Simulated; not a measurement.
# AlB (singlet): one geometry, many settings at distance B1–Al2 = 3.390 Å

What do other methods and options give for AlB (singlet) at this geometry, and how long do they take?

Method: the settings change from run to run; program: unnamed code, Gaussian basis.

19 further runs of the same task are left out: 1 for a known fault of the program, 13 that didn't finish, 5 set aside as unsound or not needed.

### Step 1. The system

The geometry derives from a PBE0/def2-TZVP stationary point (not a proven minimum). One bond is set to the value named and the two fragments are kept rigid.

2 atoms, charge 0, spin multiplicity 1.

Atoms are counted from 1 here; the program's logs count them from 0.

No contacts short enough for the rule that draws bonds.

### Step 2. MP2 on RHF/def2-TZVP

in.yaml reads:

```yaml
crystal:
  periodic: [false, false, false]
  atoms:
    - {symbol: B, position_ang: [0.000000, 0.000000, 0.000000]}
    - {symbol: Al, position_ang: [0.000000, 0.000000, 3.390000]}
basis:
  gaussian: {orbitals: def2-TZVP}
magnetization: {spin_polarized: false}
correlation: {method: mp2, electrons: outside_noble_gas}
output: {forces: true}
```

On the command line:

```console
> dft run in.yaml --threads 1 --pin off --events-out ev --progress --plain --max-ram 2393MiB
```

Log:

```text
Functional definition: HF
  name "HF"
  cite "Fock, Z. Phys. 61, 126 (1930) doi:10.1007/BF01340294"
  parent pbe
  exchange = exact_x
  correlation = 0
418 factors; integrals over basis functions are off by at most 1.4e-3 eV
mean field evaluation 1: about -7248.2903 eV, gradient 4.4e0 eV
mean field evaluation 2: about -7248.2896 eV, gradient 4.4e0 eV
mean field evaluation 4: about -7248.5329 eV, gradient 4.5e-1 eV
mean field evaluation 8: about -7248.5327 eV, gradient 5.2e-3 eV
mean field evaluation 16: about -7247.0100 eV, gradient 4.7e0 eV
mean field evaluation 32: about -7244.2497 eV, gradient 2.0e1 eV
mean field evaluation 64: about -7247.2685 eV, gradient 2.3e-4 eV
mean field -7248.53274321 eV, -266.3786650811 hartree, gradient 1.0e-6 eV, S^2 0.000000; 6 other end points of the search recorded, 0 dependent functions left out; unrestricted orbitals would lower it
6 core orbitals not correlated: weight in the atoms' cores, before any rotation towards them, 1.000 or more for the frozen orbitals, at most 0.000 for the correlated occupied ones
reference -7248.53274321 eV, -266.3786650811 hartree; 3, 3 occupied and 59, 59 virtual orbitals, 418 factors
second order -3.10904673 eV of doubles, -0.00000000 eV of singles
the calculation of the forces begins
mean field evaluation 96: about -7248.5375 eV, gradient 2.1e-1 eV
Total energy: -7251.64178994 eV, -266.4929204410 hartree
Atom 0 at     0.000000     0.000000     0.000000 Å, force    -0.000000     0.000000     1.112208 eV/Å
Atom 1 at     0.000000     0.000000     3.390000 Å, force     0.000000     0.000000    -1.112208 eV/Å
Dipole moment:    -0.000000     0.000000     0.436538 e Å
```

Run time: 1.1 s. Hardware: 1 thread of Arm Neoverse V1, shared host.

### Step 3. CCSD on RHF/cc-pVDZ

in.yaml reads:

```yaml
crystal:
  periodic: [false, false, false]
  atoms:
    - {symbol: B, position_ang: [0.000000, 0.000000, 0.000000]}
    - {symbol: Al, position_ang: [0.000000, 0.000000, 3.390000]}
basis:
  gaussian: {orbitals: cc-pVDZ}
magnetization: {spin_polarized: false}
correlation: {method: ccsd, electrons: outside_noble_gas}
scf: {lower_state_search: light}
```

Launched as before.

Log, cut to the lines that bear on the results:

```text
Functional definition: HF
  name "HF"
  cite "Fock, Z. Phys. 61, 126 (1930) doi:10.1007/BF01340294"
  parent pbe
[...]
315 factors; integrals over basis functions are off by at most 7.1e-4 eV
[...]
mean field -7248.44383897 eV, -266.3753979103 hartree, gradient 1.4e-6 eV, S^2 0.000000; 7 other end points of the search recorded, 0 dependent functions left out; unrestricted orbitals would lower it
determinant -7248.44383897 eV, -266.3753979103 hartree, with singles and doubles -7252.40544023 eV, -266.5209840715 hartree
determinant -7247.09738686 eV, -266.3259167082 hartree, with singles and doubles -7251.83943901 eV, -266.5001839104 hartree
determinant -7245.21844311 eV, -266.2568667989 hartree, with singles and doubles -7250.23668629 eV, -266.4412838343 hartree
determinant -7235.65200686 eV, -265.9053067512 hartree, with no singles and doubles
6 core orbitals not correlated: weight in the atoms' cores, before any rotation towards them, 1.000 or more for the frozen orbitals, at most 0.000 for the correlated occupied ones
reference -7248.44383897 eV, -266.3753979103 hartree; 3, 3 occupied and 23, 23 virtual orbitals, 315 factors
second order -2.65596486 eV of doubles, -0.00000000 eV of singles
cycle   1  -3.96040957 eV  change    1.2e-3 eV  update   2.4e-3
[...]
cycle  10  -3.95966139 eV  change    6.8e-7 eV  update   1.8e-6
Total energy: -7252.40350036 eV, -266.5209127824 hartree
```

It took 0.69 s on 1 thread of Arm Neoverse V1, shared host.

From the report: correlation -3.9597 eV; T1 0.031; largest double amplitude 0.29.

### Step 4. CASCI(6,6)/cc-pVDZ

in.yaml reads:

```yaml
crystal:
  periodic: [false, false, false]
  atoms:
    - {symbol: B, position_ang: [0.000000, 0.000000, 0.000000]}
    - {symbol: Al, position_ang: [0.000000, 0.000000, 3.390000]}
basis:
  gaussian: {orbitals: cc-pVDZ}
correlation: {active_space: {window: {electrons: 6, orbitals: 6}, fixed_orbitals: true}}
output: {forces: true}
```

Same command.

Log, cut to the lines that bear on the results:

```text
Functional definition: HF
  name "HF"
  cite "Fock, Z. Phys. 61, 126 (1930) doi:10.1007/BF01340294"
  parent pbe
[...]
315 factors; integrals over basis functions are off by at most 7.1e-4 eV
[...]
mean field -7248.44383897 eV, -266.3753979103 hartree, gradient 1.4e-6 eV, S^2 0.000000; 6 other end points of the search recorded, 0 dependent functions left out
reference -7248.44383897 eV, -266.3753979103 hartree; 9, 9 occupied and 23, 23 virtual orbitals, 315 factors
state -7249.37042430 eV, -266.4094492934 hartree
[...]
Total energy: -7249.37042430 eV, -266.4094492934 hartree
Atom 0 at     0.000000     0.000000     0.000000 Å, force    -0.000000     0.000000     0.426930 eV/Å
Atom 1 at     0.000000     0.000000     3.390000 Å, force     0.000000    -0.000000    -0.426930 eV/Å
Dipole moment:     0.000000     0.000000     0.146361 e Å
```

Run time: 0.36 s. Hardware: 1 thread of Arm Neoverse V1, shared host.

From the report: 104 determinants; active occupations 2.00, 1.96, 1.82, 0.18, 0.02, 0.02.

### Step 5. CCSD(T) on RHF/def2-SVPD

in.yaml reads:

```yaml
crystal:
  periodic: [false, false, false]
  atoms:
    - {symbol: B, position_ang: [0.000000, 0.000000, 0.000000]}
    - {symbol: Al, position_ang: [0.000000, 0.000000, 3.390000]}
basis:
  gaussian: {orbitals: def2-SVPD}
magnetization: {spin_polarized: false}
hamiltonian: {pseudopotentials: {relativity: scalar}}
correlation: {method: ccsd_t, electrons: valence}
scf: {lower_state_search: off}
output: {forces: true}
```

Same command.

Log, cut to the lines that bear on the results:

```text
Functional definition: HF
  name "HF"
  cite "Fock, Z. Phys. 61, 126 (1930) doi:10.1007/BF01340294"
  parent pbe
[...]
411 factors; integrals over basis functions are off by at most 4.9e-4 eV
[...]
mean field -7256.40454773 eV, -266.6679485612 hartree, gradient 2.6e-6 eV, S^2 0.000000; 0 other end points of the search recorded, 0 dependent functions left out; unrestricted orbitals would lower it
6 core orbitals not correlated: weight in the atoms' cores, before any rotation towards them, 1.000 or more for the frozen orbitals, at most 0.000 for the correlated occupied ones
reference -7256.40454773 eV, -266.6679485612 hartree; 3, 3 occupied and 35, 35 virtual orbitals, 411 factors
second order -2.71416445 eV of doubles, -0.00000000 eV of singles
cycle   1  -3.41507856 eV  change   -7.0e-1 eV  update   1.1e-1
[...]
cycle  17  -3.98678493 eV  change   -1.2e-6 eV  update   4.5e-7
perturbative correction -0.19253088 eV, -0.0070753795 hartree
[...]
Total energy: -7260.58386354 eV, -266.8215355846 hartree
Relativity: scalar
Atom 0 at     0.000000     0.000000     0.000000 Å, force    -0.000000     0.000000     0.653974 eV/Å
Atom 1 at     0.000000     0.000000     3.390000 Å, force     0.000000     0.000000    -0.653974 eV/Å
Dipole moment:    -0.000000     0.000000     0.247091 e Å
Checks for a lower state left out: starts, cluster_reference, orbital_swaps, neighbouring_geometries, increment
```

Wall time 0.75 s (1 thread of Arm Neoverse V1, shared host).

From the report: correlation -4.1793 eV; T1 0.032; largest double amplitude 0.15.

### Step 6. CASCI(4,2)/6-31G*

in.yaml reads:

```yaml
crystal:
  periodic: [false, false, false]
  atoms:
    - {symbol: B, position_ang: [0.000000, 0.000000, 0.000000]}
    - {symbol: Al, position_ang: [0.000000, 0.000000, 3.390000]}
basis:
  gaussian: {orbitals: "6-31G*", point_charges: [{charge: 0.50, position_ang: [3.061, 0.525, -0.165]}]}
correlation: {active_space: {window: {electrons: 4, orbitals: 2}, fixed_orbitals: true}}
accuracy: high
```

Same command.

Log:

```text
Functional definition: HF
  name "HF"
  cite "Fock, Z. Phys. 61, 126 (1930) doi:10.1007/BF01340294"
  parent pbe
  exchange = exact_x
  correlation = 0
565 factors; integrals over basis functions are off by at most 3.0e-9 eV
mean field evaluation 1: about -7247.5990 eV, gradient 4.2e0 eV
mean field evaluation 2: about -7247.5992 eV, gradient 4.2e0 eV
mean field evaluation 4: about -7247.8150 eV, gradient 5.4e-1 eV
mean field evaluation 8: about -7247.8219 eV, gradient 1.9e-2 eV
mean field evaluation 16: about -7247.6995 eV, gradient 1.5e0 eV
mean field evaluation 32: about -7247.7534 eV, gradient 1.0e0 eV
mean field evaluation 64: about -7247.0110 eV, gradient 1.5e0 eV
mean field -7247.82191593 eV, -266.3525426604 hartree, gradient 3.4e-8 eV, S^2 0.000000; 8 other end points of the search recorded, 0 dependent functions left out
reference -7247.82191593 eV, -266.3525426604 hartree; 9, 9 occupied and 25, 25 virtual orbitals, 565 factors
state -7247.82191593 eV, -266.3525426604 hartree
Total energy: -7247.82191593 eV, -266.3525426604 hartree
```

Run time: 0.39 s. Hardware: 1 thread of Arm Neoverse V1, shared host.

From the report: 1 determinant; active occupations 2.00, 2.00. With so small a space the active step adds no correlation: the energy is the mean field's.

### Step 7. NEVPT2(2,4)/cc-pVDZ

in.yaml reads:

```yaml
crystal:
  periodic: [false, false, false]
  atoms:
    - {symbol: B, position_ang: [0.000000, 0.000000, 0.000000]}
    - {symbol: Al, position_ang: [0.000000, 0.000000, 3.390000]}
basis:
  gaussian: {orbitals: cc-pVDZ}
correlation: {method: sc_nevpt2, electrons: all, active_space: {window: {electrons: 2, orbitals: 4}}}
output: {forces: true}
```

Launched as before.

Log, cut to the lines that bear on the results:

```text
Functional definition: HF
  name "HF"
  cite "Fock, Z. Phys. 61, 126 (1930) doi:10.1007/BF01340294"
  parent pbe
[...]
315 factors; integrals over basis functions are off by at most 7.1e-4 eV
[...]
mean field -7248.44383897 eV, -266.3753979103 hartree, gradient 1.4e-6 eV, S^2 0.000000; 6 other end points of the search recorded, 0 dependent functions left out; unrestricted orbitals would lower it
reference -7248.44383897 eV, -266.3753979103 hartree; 9, 9 occupied and 23, 23 virtual orbitals, 315 factors
state -7249.44132726 eV, -266.4120549291 hartree
state -7249.44132726 eV, -266.4120549291 hartree; corrected -7251.68377262 eV, -266.4944632759 hartree
state -7249.43836499 eV, -266.4119460676 hartree
state -7249.43836499 eV, -266.4119460676 hartree; corrected -7251.70634688 eV, -266.4952928646 hartree
state -7249.43836499 eV, -266.4119460676 hartree; corrected -7251.70634688 eV, -266.4952928646 hartree
state -7249.34402845 eV, -266.4084792638 hartree
state -7249.34402845 eV, -266.4084792638 hartree; corrected -7251.36510428 eV, -266.4827524306 hartree
state -7249.43836499 eV, -266.4119460676 hartree; corrected -7251.70634688 eV, -266.4952928646 hartree
[...]
WARN: the results are in doubt because another end's mean lies 0.003 eV lower, and its corrected mean 0.023 eV higher
Total energy: -7251.70634688 eV, -266.4952928646 hartree
Atom 0 at     0.000000     0.000000     0.000000 Å, force     0.000000    -0.000000     0.451163 eV/Å
Atom 1 at     0.000000     0.000000     3.390000 Å, force    -0.000000     0.000000    -0.451163 eV/Å
Dipole moment:     0.000000    -0.000000     0.092698 e Å
In doubt: another end's mean lies 0.003 eV lower, and its corrected mean 0.023 eV higher
```

It took 1.4 s on 1 thread of Arm Neoverse V1, shared host.

From the report: 6 determinants; active occupations 1.76, 0.22, 0.01, 0.01. Mind the lines of doubt at the end of the log.

### Step 8. HF/def2-SVPD

in.yaml reads:

```yaml
crystal:
  periodic: [false, false, false]
  atoms:
    - {symbol: B, position_ang: [0.000000, 0.000000, 0.000000]}
    - {symbol: Al, position_ang: [0.000000, 0.000000, 3.390000]}
basis:
  gaussian: {orbitals: def2-SVPD}
magnetization: {spin_polarized: true, initial_magnetization: 0}
hamiltonian: {xc: hf}
output: {forces: true, orbitals: {seedname: orbitals}}
```

Same command.

Log, cut to the lines that bear on the results:

```text
Functional definition: HF
  name "HF"
  cite "Fock, Z. Phys. 61, 126 (1930) doi:10.1007/BF01340294"
  parent pbe
[...]
411 factors; integrals over basis functions are off by at most 4.9e-4 eV
[...]
mean field -7246.30355787 eV, -266.2967440309 hartree, gradient 3.6e-6 eV, S^2 1.105348; 14 other end points of the search recorded, 0 dependent functions left out
[...]
reference -7246.30355787 eV, -266.2967440309 hartree; 9, 9 occupied and 35, 35 virtual orbitals, 411 factors
Total energy: -7246.30355787 eV, -266.2967440309 hartree
Atom 0 at     0.000000     0.000000     0.000000 Å, force    -0.000000     0.000000     0.274332 eV/Å
Atom 1 at     0.000000     0.000000     3.390000 Å, force     0.000000    -0.000000    -0.274332 eV/Å
Dipole moment:    -0.000000     0.000000     0.415474 e Å
```

Run time: 2.4 s. Hardware: 1 thread of Arm Neoverse V1, shared host.

From the report: ⟨S²⟩ of the determinant 1.105 (pure singlet: 0.00). The determinant is far from a pure spin state, so its energy mixes those of several spin states (harmless only where they are near-degenerate, as at dissociation).

### Step 9. MRCISD+Q(4,7)/def2-SVP

in.yaml reads:

```yaml
crystal:
  periodic: [false, false, false]
  atoms:
    - {symbol: B, position_ang: [0.000000, 0.000000, 0.000000]}
    - {symbol: Al, position_ang: [0.000000, 0.000000, 3.390000]}
basis:
  gaussian: {orbitals: def2-SVP, fitting: {mean_field: def2-universal-jkfit}, point_charges: [{charge: -1.00, position_ang: [4.926, -0.492, 0.942]}]}
correlation: {method: fic_mrcisd_q, electrons: outside_noble_gas, active_space: {window: {electrons: 4, orbitals: 7}, states: [{multiplicity: 1, weights: [0.5, 1]}], root: 0}}
accuracy: high
```

Same command.

Log, cut to the lines that bear on the results:

```text
Functional definition: HF
  name "HF"
  cite "Fock, Z. Phys. 61, 126 (1930) doi:10.1007/BF01340294"
  parent pbe
[...]
203 factors; integrals over basis functions are off by at most 3.4e-2 eV
[...]
mean field -7245.49942763 eV, -266.2671927896 hartree, gradient 1.6e-8 eV, S^2 0.000000; 2 other end points of the search recorded, 0 dependent functions left out; unrestricted orbitals would lower it
reference -7245.49942763 eV, -266.2671927896 hartree; 9, 9 occupied and 23, 23 virtual orbitals, 203 factors
state -7247.64010320 eV, -266.3458611656 hartree
state -7247.33816289 eV, -266.3347650640 hartree
contracted CI cycle   1: correlation 0.00000000 eV, 0.0000000000 hartree, residual 7.44e0 eV
contracted CI cycle   2: correlation -1.68431519 eV, -0.0618974414 hartree, residual 1.75e0 eV
contracted CI cycle   3: correlation -1.78388175 eV, -0.0655564450 hartree, residual 6.75e-1 eV
[...]
contracted CI cycle  14: correlation -2.16769329 eV, -0.0796612591 hartree, residual 2.13e-4 eV
contracted CI cycle  15: correlation -2.16769329 eV, -0.0796612591 hartree, residual 9.80e-5 eV
contracted CI cycle  16: correlation -2.16769329 eV, -0.0796612592 hartree, residual 4.10e-5 eV
contracted CI cycle  17: correlation -2.16769329 eV, -0.0796612592 hartree, residual 1.55e-5 eV
contracted CI cycle  18: correlation -2.16769329 eV, -0.0796612592 hartree, residual 6.42e-6 eV
contracted CI cycle  19: correlation -2.16769329 eV, -0.0796612592 hartree, residual 2.84e-6 eV
state -7246.96779463 eV, -266.3211542814 hartree; corrected -7249.32698032 eV, -266.4078527564 hartree
state -7247.25307528 eV, -266.3316381519 hartree; corrected -7249.60218214 eV, -266.4179662368 hartree
state -7246.96779463 eV, -266.3211542814 hartree; corrected -7249.32698032 eV, -266.4078527564 hartree
WARN: the results are in doubt because another end's mean lies 0.376 eV lower, and its corrected mean 0.047 eV higher
Total energy: -7249.60218214 eV, -266.4179662368 hartree
In doubt: another end's mean lies 0.376 eV lower, and its corrected mean 0.047 eV higher
```

It took 6.5 s on 1 thread of Arm Neoverse V1, shared host.

From the report: 441 determinants; active occupations (of the averaged states) 1.91, 1.11, 0.57, 0.22, 0.14, 0.04, 0.01. Mind the lines of doubt at the end of the log.

### Step 10. CCSDT(Q)/B/cc-pVDZ

in.yaml reads:

```yaml
crystal:
  periodic: [false, false, false]
  atoms:
    - {symbol: B, position_ang: [0.000000, 0.000000, 0.000000]}
    - {symbol: Al, position_ang: [0.000000, 0.000000, 3.390000]}
basis:
  gaussian: {orbitals: cc-pVDZ}
magnetization: {spin_polarized: true, initial_magnetization: 0}
hamiltonian: {xc: {name: B3LYP}}
correlation: {method: ccsdt_q_b, electrons: outside_noble_gas}
```

Same command.

Log, cut to the lines that bear on the results:

```text
Functional definition: B3LYP
  name "B3LYP"
  cite "Stephens, Devlin, Chabalowski & Frisch, J. Phys. Chem. 98, 11623 (1994) doi:10.1021/j100096a001"
  cite "Becke, Phys. Rev. A 38, 3098 (1988) doi:10.1103/PhysRevA.38.3098"
  cite "Lee, Yang & Parr, Phys. Rev. B 37, 785 (1988) doi:10.1103/PhysRevB.37.785"
  cite "Vosko, Wilk & Nusair, Can. J. Phys. 58, 1200 (1980) doi:10.1139/p80-159"
[...]
570 factors; integrals over basis functions are off by at most 1.2e-7 eV
[...]
mean field -7267.30277073 eV, -267.0684508696 hartree, gradient 2.8e-6 eV, S^2 0.831609; 23 other end points of the search recorded, 0 dependent functions left out
6 core orbitals not correlated: weight in the atoms' cores, before any rotation towards them, 1.000 or more for the frozen orbitals, at most 0.000 for the correlated occupied ones
reference -7248.50690925 eV, -266.3777157006 hartree; 3, 3 occupied and 23, 23 virtual orbitals, 570 factors
second order -2.59886594 eV of doubles, -0.17305895 eV of singles
cycle   1  -3.35794623 eV  change   -5.9e-1 eV  update   1.1e-1
[...]
cycle  57  -4.08196796 eV  change   -1.9e-7 eV  update   6.8e-7
perturbative correction -0.01166560 eV, -0.0004287029 hartree
Total energy: -7252.60054282 eV, -266.5281539592 hartree
```

Run time: 18 s. Hardware: 1 thread of Arm Neoverse V1, shared host.

From the report: ⟨S²⟩ of the determinant 0.832 (pure singlet: 0.00); correlation -4.0936 eV; T1 0.081; largest double amplitude 0.18. The determinant is far from a pure spin state, so its energy mixes those of several spin states (harmless only where they are near-degenerate, as at dissociation). The orbitals are Kohn-Sham ones, so correlation energy and T1 don't compare with those on Hartree-Fock orbitals.

### Step 11. All runs side by side

Where basis and cores are those of an earlier FCI/cc-pVDZ run (-7252.6496 eV), and the state is the same kind, the miss against it is given. † marks a result that the program doubts.

```
                                                                      level         correlated  functions  energy (eV)  from FCI (meV)    time
                                                       MP2 on RHF/def2-TZVP  outside noble gas         68   -7251.6418                   1.1 s
                                                        CCSD on RHF/cc-pVDZ  outside noble gas         32   -7252.4035           246.1  0.69 s
                                                         CASCI(6,6)/cc-pVDZ                            32   -7249.3704          3279.2  0.36 s
                                  CCSD(T) on RHF/def2-SVPD (relativity set)            valence         44   -7260.5839                  0.75 s
                                  CASCI(4,2)/6-31G* (beside a point charge)                            34   -7247.8219                  0.39 s
                                                      NEVPT2(2,4)/cc-pVDZ †                all         32   -7251.7063                   1.4 s
                                                               HF/def2-SVPD                            44   -7246.3036                   2.4 s
MRCISD+Q(4,7)/def2-SVP (lowest root of an average, beside a point charge) †  outside noble gas         32   -7249.6022                   6.5 s
                                     CCSDT(Q)/B/cc-pVDZ (on B3LYP orbitals)  outside noble gas         32   -7252.6005            49.1    18 s
```

### Step 12. What came out

| quantity | value |
| --- | --- |
| runs | 9 |
| quickest | CASCI(6,6)/cc-pVDZ, 0.36 s |
| slowest | CCSDT(Q)/B/cc-pVDZ (on B3LYP orbitals), 18 s |

**Reading.** Total energies in different bases, with other cores or another treatment of relativity can't be set against each other. CCSDT(Q)/B/cc-pVDZ (on B3LYP orbitals) took 50 times as long as CASCI(6,6)/cc-pVDZ; the jobs differ in more than the method. Among the correlated runs with a miss given, it spans +49 to +246 meV. Hartree-Fock, CASSCF and CASCI lack dynamic correlation by design. Cores frozen from Kohn-Sham orbitals shift the total energy.
